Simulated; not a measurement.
### Question
Se (trigonal Se type, P3_121) is relaxed with plane-wave PAW PBE+D3(BJ). What lattice parameters of the conventional cell result?

### Answer
a = 4.065 Å, c = 5.131 Å.

### Question
Give the free coordinates with the occupied sites.

### Answer
In one choice of origin and axes:

```json
[
 {"atom": "Se", "site": "3b", "symmetry": ".2.", "x": "0.7526", "y": "0.7526", "z": "0.5000"}
]
```

### Question
Is it a metal or does it have a gap at this level?

### Answer
A gap of 0.46 eV, indirect.

Measured, for comparison: gap (eV) 1.95 [optical gap; temperature not stated; as given in Hadeel Moustafa, Jiban Kangsabanik, Fabian Bertoldo et al., Physical Review Materials (2024), arXiv:2306.05092] against 0.46 (no spin–orbit coupling). The calculation is for a static lattice.

Symmetry was held in the PBE+D3(BJ) relaxation. Scalar-relativistic: spin–orbit coupling is off unless named, which matters more the heavier the elements.

Potentials: the earlier of the program's two PAW sets.
